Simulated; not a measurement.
TiS2 (CdI2 type, P-3m1), the unnamed program at the r²SCAN+D4 level (PAW), all energies at zero smearing, with the estimated change up to a 700 eV cutoff added, with one set of potentials and settings (totals compare only within such a set). Cell of 3 atoms (1 Ti, 2 S): -4320.840 eV.

| element | reference phase | E (eV/atom) |
|---|---|---|
| Ti | P6/mmm, 3 atoms in the cell | -2504.4584 |
| S | P2/c, 32 atoms in the cell | -905.9104 |

Formation energy per atom, worked out: (-4320.840 − 1×(-2504.4584) − 2×(-905.9104))/3 = -1.520 eV/atom (-147 kJ per mol of atoms), at 0 K, without zero-point energy or fitted corrections.

Measured, for comparison: ΔH_f (eV/atom) -1.41 [room temperature; 298 K; as given in Yubo Zhang, Daniil A. Kitchaev, Julia Yang et al., npj Computational Materials (2018), doi:10.1038/s41524-018-0065-z] against -1.52. The calculation is for a static lattice.

Symmetry was held in the r²SCAN+D4 relaxation; phonons on a q-mesh show no instability. The run is not spin-polarised. The references are the lowest solids computed at this level, not always the standard phases.

Potentials: the later of the program's two PAW sets.
